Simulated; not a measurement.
**AlPN (quartet): wB97M-V, B2PLYP over vertical spin and charge gaps, def2-QZVPP**

Aim: run AlPN (quartet) with these functionals over vertical spin and charge gaps, and hold them against the top wave-function level at the same points.

Program: an electronic-structure code, Gaussian basis. Level of theory: def2-QZVPP, all electrons in the functionals, frozen cores in the correlation of double hybrids and RPA. These are calculated values, not measurements.

To be run: wB97M-V, B2PLYP, at charge 0, quartet; charge 0, doublet; charge 0, sextet; charge 1, triplet; charge 1, quintet.

### 1 The system

The geometry is a PBE0/def2-TZVP stationary point (not a proven minimum).

3 atoms, charge 0, spin multiplicity 4.

Atoms are counted from 1 here; the program's logs count them from 0.

Bond lengths: Al1–P2 2.360 Å, Al1–N3 1.763 Å, P2–N3 1.687 Å. Angles: P2–Al1–N3 45.5°, Al1–P2–N3 48.2°, Al1–N3–P2 86.3°.

No dispersion term is added; wB97M-V holds VV10 nonlocal correlation.

The geometry shown and the zero of energy belong to the point charge 0, quartet. The yardstick, UCCSD(T), and other wave-function levels (R restricted, U unrestricted, valence and pair active spaces) come from earlier runs.

### 2 wB97M-V, charge 0, quartet

The input, in.yaml:

```yaml
crystal:
  periodic: [false, false, false]
  atoms:
    - {symbol: Al, position_ang: [0.000000, 0.253448, 1.254324]}
    - {symbol: P, position_ang: [0.000000, 0.237157, -1.105408]}
    - {symbol: N, position_ang: [0.000000, -1.012664, 0.028204]}
basis:
  gaussian: {orbitals: "def2-QZVPP.json"}
magnetization: {spin_polarized: true, initial_magnetization: 3}
hamiltonian: {xc: {name: wB97M-V}}
output: {orbitals: {seedname: orbitals}}
```

Command:

```console
$ dft run in.yaml --threads 1 --pin off --events-out ev --progress --plain --max-ram 2393MiB
```

What it wrote:

```text
Functional definition: wB97M-V
  name "wB97M-V"
  cite "Mardirossian & Head-Gordon, J. Chem. Phys. 144, 214110 (2016) doi:10.1063/1.4952647"
  cite "Becke, J. Chem. Phys. 107, 8554 (1997) doi:10.1063/1.475007"
  cite "Vydrov & Van Voorhis, J. Chem. Phys. 133, 244103 (2010) doi:10.1063/1.3521275"
  # Of w^i u^j: cxij and so on, Table III.
  parameter omega = 0.3/bohr
  parameter cx = 0.15
  parameter cx01 = 1.007
  parameter cx10 = 0.259
  parameter css00 = 0.443
  parameter css04 = -1.437
  parameter css10 = -4.535
  parameter css20 = -3.390
  parameter css43 = 4.278
  parameter cos00 = 1.000
  parameter cos10 = 1.358
  parameter cos20 = 2.924
  parameter cos21 = -8.812
  parameter cos60 = -1.390
  parameter cos61 = 9.142
  parameter b = 6.0
  parameter c = 0.01
  gx(w, u) = 1 - cx + cx01*u + cx10*w
  gss(w, u) = css00 + css04*u^4 + css10*w + css20*w^2 + css43*w^4*u^3
  gos(w, u) = cos00 + cos10*w + (cos20 + cos21*u)*w^2 + (cos60 + cos61*u)*w^6
  exchange = spin_sum(e_x_unif_sr(omega)*gx(b97_w, b97_u_x)) + cx*exact_x_sr(omega) + exact_x_lr(omega)
  correlation = spin_sum(e_c_pw_mod_same_spin*gss(b97_w, b97_u_same))
      + integral(e_c_pw_mod_opposite_spin*gos(b97_w_opposite, b97_u_opposite)) + vv10(b, c)
871 factors; their error is unknown
192 factors; integrals over basis functions are off by at most 1.9e-5 eV
mean field evaluation 1: about -17364.6419 eV, gradient 4.3e1 eV
mean field evaluation 2: about -17341.8248 eV, gradient 7.6e1 eV
mean field evaluation 4: about -17372.8114 eV, gradient 1.5e0 eV
mean field evaluation 8: about -17372.8474 eV, gradient 1.9e-1 eV
mean field evaluation 16: about -17372.8607 eV, gradient 1.8e-3 eV
mean field -17372.86073693 eV, -638.4408563341 hartree, gradient 7.3e-5 eV, S^2 3.764763; 0 other end points of the search recorded, 0 dependent functions left out
reference -17372.86077882 eV, -638.4408578737 hartree; 19, 16 occupied and 178, 181 virtual orbitals, 871 factors
Total energy: -17372.86077882 eV, -638.4408578737 hartree
```

It took 31 s on 1 thread of Arm Neoverse V2, shared host; peak memory 0.6 GiB.

From the report: ⟨S²⟩ of the determinant 3.765 (pure quartet: 3.75).

### 3 wB97M-V, charge 0, doublet

Changes to in.yaml since step 2:

```diff
@@ -8,3 +8,3 @@
   gaussian: {orbitals: "def2-QZVPP.json"}
-magnetization: {spin_polarized: true, initial_magnetization: 3}
+magnetization: {spin_polarized: true, initial_magnetization: 1}
 hamiltonian: {xc: {name: wB97M-V}}
```

Launched as before.

What it wrote:

```text
Functional definition: wB97M-V
  name "wB97M-V"
  cite "Mardirossian & Head-Gordon, J. Chem. Phys. 144, 214110 (2016) doi:10.1063/1.4952647"
  cite "Becke, J. Chem. Phys. 107, 8554 (1997) doi:10.1063/1.475007"
  cite "Vydrov & Van Voorhis, J. Chem. Phys. 133, 244103 (2010) doi:10.1063/1.3521275"
  # Of w^i u^j: cxij and so on, Table III.
  parameter omega = 0.3/bohr
  parameter cx = 0.15
  parameter cx01 = 1.007
  parameter cx10 = 0.259
  parameter css00 = 0.443
  parameter css04 = -1.437
  parameter css10 = -4.535
  parameter css20 = -3.390
  parameter css43 = 4.278
  parameter cos00 = 1.000
  parameter cos10 = 1.358
  parameter cos20 = 2.924
  parameter cos21 = -8.812
  parameter cos60 = -1.390
  parameter cos61 = 9.142
  parameter b = 6.0
  parameter c = 0.01
  gx(w, u) = 1 - cx + cx01*u + cx10*w
  gss(w, u) = css00 + css04*u^4 + css10*w + css20*w^2 + css43*w^4*u^3
  gos(w, u) = cos00 + cos10*w + (cos20 + cos21*u)*w^2 + (cos60 + cos61*u)*w^6
  exchange = spin_sum(e_x_unif_sr(omega)*gx(b97_w, b97_u_x)) + cx*exact_x_sr(omega) + exact_x_lr(omega)
  correlation = spin_sum(e_c_pw_mod_same_spin*gss(b97_w, b97_u_same))
      + integral(e_c_pw_mod_opposite_spin*gos(b97_w_opposite, b97_u_opposite)) + vv10(b, c)
871 factors; their error is unknown
192 factors; integrals over basis functions are off by at most 1.9e-5 eV
mean field evaluation 1: about -17364.4606 eV, gradient 4.8e1 eV
mean field evaluation 2: about -17337.5866 eV, gradient 8.3e1 eV
mean field evaluation 4: about -17374.0306 eV, gradient 2.2e0 eV
mean field evaluation 8: about -17374.0675 eV, gradient 2.1e-1 eV
mean field evaluation 16: about -17374.0822 eV, gradient 6.6e-3 eV
mean field evaluation 32: about -17373.2767 eV, gradient 5.9e0 eV
mean field -17374.08216751 eV, -638.4857430803 hartree, gradient 4.5e-5 eV, S^2 0.755347; 4 other end points of the search recorded, 0 dependent functions left out
reference -17374.08220662 eV, -638.4857445176 hartree; 18, 17 occupied and 179, 180 virtual orbitals, 871 factors
Total energy: -17374.08220662 eV, -638.4857445176 hartree
```

Wall time 83 s (1 thread of Arm Neoverse V2, shared host); peak memory 0.77 GiB.

From the report: ⟨S²⟩ of the determinant 0.755 (pure doublet: 0.75).

From charge 0, quartet: -117.8 kJ/mol.

### 4 wB97M-V, charge 0, sextet

Changes to in.yaml since step 3:

```diff
@@ -8,3 +8,3 @@
   gaussian: {orbitals: "def2-QZVPP.json"}
-magnetization: {spin_polarized: true, initial_magnetization: 1}
+magnetization: {spin_polarized: true, initial_magnetization: 5}
 hamiltonian: {xc: {name: wB97M-V}}
```

The command is unchanged.

What it wrote:

```text
Functional definition: wB97M-V
  name "wB97M-V"
  cite "Mardirossian & Head-Gordon, J. Chem. Phys. 144, 214110 (2016) doi:10.1063/1.4952647"
  cite "Becke, J. Chem. Phys. 107, 8554 (1997) doi:10.1063/1.475007"
  cite "Vydrov & Van Voorhis, J. Chem. Phys. 133, 244103 (2010) doi:10.1063/1.3521275"
  # Of w^i u^j: cxij and so on, Table III.
  parameter omega = 0.3/bohr
  parameter cx = 0.15
  parameter cx01 = 1.007
  parameter cx10 = 0.259
  parameter css00 = 0.443
  parameter css04 = -1.437
  parameter css10 = -4.535
  parameter css20 = -3.390
  parameter css43 = 4.278
  parameter cos00 = 1.000
  parameter cos10 = 1.358
  parameter cos20 = 2.924
  parameter cos21 = -8.812
  parameter cos60 = -1.390
  parameter cos61 = 9.142
  parameter b = 6.0
  parameter c = 0.01
  gx(w, u) = 1 - cx + cx01*u + cx10*w
  gss(w, u) = css00 + css04*u^4 + css10*w + css20*w^2 + css43*w^4*u^3
  gos(w, u) = cos00 + cos10*w + (cos20 + cos21*u)*w^2 + (cos60 + cos61*u)*w^6
  exchange = spin_sum(e_x_unif_sr(omega)*gx(b97_w, b97_u_x)) + cx*exact_x_sr(omega) + exact_x_lr(omega)
  correlation = spin_sum(e_c_pw_mod_same_spin*gss(b97_w, b97_u_same))
      + integral(e_c_pw_mod_opposite_spin*gos(b97_w_opposite, b97_u_opposite)) + vv10(b, c)
871 factors; their error is unknown
192 factors; integrals over basis functions are off by at most 1.9e-5 eV
mean field evaluation 1: about -17360.8070 eV, gradient 3.6e1 eV
mean field evaluation 2: about -17353.6081 eV, gradient 5.1e1 eV
mean field evaluation 4: about -17366.4626 eV, gradient 1.4e0 eV
mean field evaluation 8: about -17366.5597 eV, gradient 6.3e-1 eV
mean field evaluation 16: about -17367.6318 eV, gradient 3.1e0 eV
mean field evaluation 32: about -17367.2268 eV, gradient 1.4e-1 eV
mean field -17368.33383123 eV, -638.2744956181 hartree, gradient 1.8e-5 eV, S^2 8.758055; 4 other end points of the search recorded, 0 dependent functions left out
reference -17368.33387126 eV, -638.2744970891 hartree; 20, 15 occupied and 177, 182 virtual orbitals, 871 factors
Total energy: -17368.33387126 eV, -638.2744970891 hartree
```

Run time: 3 min. Hardware: 1 thread of Arm Neoverse V2, shared host; peak memory 0.77 GiB.

From the report: ⟨S²⟩ of the determinant 8.758 (pure sextet: 8.75).

From charge 0, quartet: +436.8 kJ/mol.

### 5 wB97M-V, charge 1, triplet

Changes to in.yaml since step 4:

```diff
@@ -8,3 +8,4 @@
   gaussian: {orbitals: "def2-QZVPP.json"}
-magnetization: {spin_polarized: true, initial_magnetization: 5}
+total_charge: 1
+magnetization: {spin_polarized: true, initial_magnetization: 2}
 hamiltonian: {xc: {name: wB97M-V}}
```

Same command.

What it wrote:

```text
Functional definition: wB97M-V
  name "wB97M-V"
  cite "Mardirossian & Head-Gordon, J. Chem. Phys. 144, 214110 (2016) doi:10.1063/1.4952647"
  cite "Becke, J. Chem. Phys. 107, 8554 (1997) doi:10.1063/1.475007"
  cite "Vydrov & Van Voorhis, J. Chem. Phys. 133, 244103 (2010) doi:10.1063/1.3521275"
  # Of w^i u^j: cxij and so on, Table III.
  parameter omega = 0.3/bohr
  parameter cx = 0.15
  parameter cx01 = 1.007
  parameter cx10 = 0.259
  parameter css00 = 0.443
  parameter css04 = -1.437
  parameter css10 = -4.535
  parameter css20 = -3.390
  parameter css43 = 4.278
  parameter cos00 = 1.000
  parameter cos10 = 1.358
  parameter cos20 = 2.924
  parameter cos21 = -8.812
  parameter cos60 = -1.390
  parameter cos61 = 9.142
  parameter b = 6.0
  parameter c = 0.01
  gx(w, u) = 1 - cx + cx01*u + cx10*w
  gss(w, u) = css00 + css04*u^4 + css10*w + css20*w^2 + css43*w^4*u^3
  gos(w, u) = cos00 + cos10*w + (cos20 + cos21*u)*w^2 + (cos60 + cos61*u)*w^6
  exchange = spin_sum(e_x_unif_sr(omega)*gx(b97_w, b97_u_x)) + cx*exact_x_sr(omega) + exact_x_lr(omega)
  correlation = spin_sum(e_c_pw_mod_same_spin*gss(b97_w, b97_u_same))
      + integral(e_c_pw_mod_opposite_spin*gos(b97_w_opposite, b97_u_opposite)) + vv10(b, c)
871 factors; their error is unknown
192 factors; integrals over basis functions are off by at most 1.9e-5 eV
mean field evaluation 1: about -17341.4989 eV, gradient 7.4e1 eV
mean field evaluation 2: about -17248.8777 eV, gradient 1.2e2 eV
mean field evaluation 4: about -17364.0541 eV, gradient 7.9e0 eV
mean field evaluation 8: about -17364.8886 eV, gradient 5.1e-1 eV
mean field evaluation 16: about -17364.9238 eV, gradient 1.4e-2 eV
mean field evaluation 32: about -17364.9238 eV, gradient 2.2e-5 eV
mean field -17366.05840620 eV, -638.1908752906 hartree, gradient 9.2e-6 eV, S^2 2.006710; 3 other end points of the search recorded, 0 dependent functions left out
reference -17366.05844967 eV, -638.1908768884 hartree; 18, 16 occupied and 179, 181 virtual orbitals, 871 factors
Total energy: -17366.05844967 eV, -638.1908768884 hartree
```

Run time: 72 s. Hardware: 1 thread of Arm Neoverse V2, shared host; peak memory 0.66 GiB.

From the report: ⟨S²⟩ of the determinant 2.007 (pure triplet: 2.00).

From charge 0, quartet: +656.3 kJ/mol.

### 6 wB97M-V, charge 1, quintet

Changes to in.yaml since step 5:

```diff
@@ -9,3 +9,3 @@
 total_charge: 1
-magnetization: {spin_polarized: true, initial_magnetization: 2}
+magnetization: {spin_polarized: true, initial_magnetization: 4}
 hamiltonian: {xc: {name: wB97M-V}}
```

Launched as before.

What it wrote:

```text
Functional definition: wB97M-V
  name "wB97M-V"
  cite "Mardirossian & Head-Gordon, J. Chem. Phys. 144, 214110 (2016) doi:10.1063/1.4952647"
  cite "Becke, J. Chem. Phys. 107, 8554 (1997) doi:10.1063/1.475007"
  cite "Vydrov & Van Voorhis, J. Chem. Phys. 133, 244103 (2010) doi:10.1063/1.3521275"
  # Of w^i u^j: cxij and so on, Table III.
  parameter omega = 0.3/bohr
  parameter cx = 0.15
  parameter cx01 = 1.007
  parameter cx10 = 0.259
  parameter css00 = 0.443
  parameter css04 = -1.437
  parameter css10 = -4.535
  parameter css20 = -3.390
  parameter css43 = 4.278
  parameter cos00 = 1.000
  parameter cos10 = 1.358
  parameter cos20 = 2.924
  parameter cos21 = -8.812
  parameter cos60 = -1.390
  parameter cos61 = 9.142
  parameter b = 6.0
  parameter c = 0.01
  gx(w, u) = 1 - cx + cx01*u + cx10*w
  gss(w, u) = css00 + css04*u^4 + css10*w + css20*w^2 + css43*w^4*u^3
  gos(w, u) = cos00 + cos10*w + (cos20 + cos21*u)*w^2 + (cos60 + cos61*u)*w^6
  exchange = spin_sum(e_x_unif_sr(omega)*gx(b97_w, b97_u_x)) + cx*exact_x_sr(omega) + exact_x_lr(omega)
  correlation = spin_sum(e_c_pw_mod_same_spin*gss(b97_w, b97_u_same))
      + integral(e_c_pw_mod_opposite_spin*gos(b97_w_opposite, b97_u_opposite)) + vv10(b, c)
871 factors; their error is unknown
192 factors; integrals over basis functions are off by at most 1.9e-5 eV
mean field evaluation 1: about -17346.4247 eV, gradient 6.3e1 eV
mean field evaluation 2: about -17305.5519 eV, gradient 9.7e1 eV
mean field evaluation 4: about -17362.5841 eV, gradient 3.0e0 eV
mean field evaluation 8: about -17362.7054 eV, gradient 2.0e-1 eV
mean field evaluation 16: about -17362.7189 eV, gradient 6.9e-3 eV
mean field evaluation 32: about -17362.7272 eV, gradient 1.4e-1 eV
mean field evaluation 64: about -17362.6545 eV, gradient 3.8e0 eV
mean field -17362.76093040 eV, -638.0696952900 hartree, gradient 5.2e-6 eV, S^2 6.009258; 4 other end points of the search recorded, 0 dependent functions left out
reference -17362.76097275 eV, -638.0696968464 hartree; 19, 15 occupied and 178, 182 virtual orbitals, 871 factors
Total energy: -17362.76097275 eV, -638.0696968464 hartree
```

Wall time 2.6 min (1 thread of Arm Neoverse V2, shared host); peak memory 0.8 GiB.

From the report: ⟨S²⟩ of the determinant 6.009 (pure quintet: 6.00).

From charge 0, quartet: +974.5 kJ/mol.

[end of part 1 of 2]
